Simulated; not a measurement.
## GaS (P6₃/mmc, No. 194)

Method: r²SCAN+SOC (PAW).

Run with plane-wave cutoff 560 eV, 12×12×4 k mesh (along the axes of the cell as run), Fermi–Dirac smearing 0.01 eV, PAW data made under PBE.

Cell: measured lattice: a = b = 3.585 Å, c = 15.500 Å, α = β = 90.00°, γ = 120.00°.

| Property | Value |
|---|---|
| band gap | 1.86 eV (indirect) |
| smallest direct gap on the k points sampled | 2.15 eV |

Measured, for comparison: band gap 2.5 eV (temperature not stated, not corrected to a static lattice, compiled measured gap; kind and temperature not stated; as tabulated in Kothakonda et al. (2022), arXiv:2208.02841). Computed (rounded) less measured: band gap -0.64 eV.

Note: cell and atoms aren't relaxed at this level (largest force component 0.23 eV/Å, pressure -0.2 GPa).

The program is a quantum-chemistry and plane-wave code.
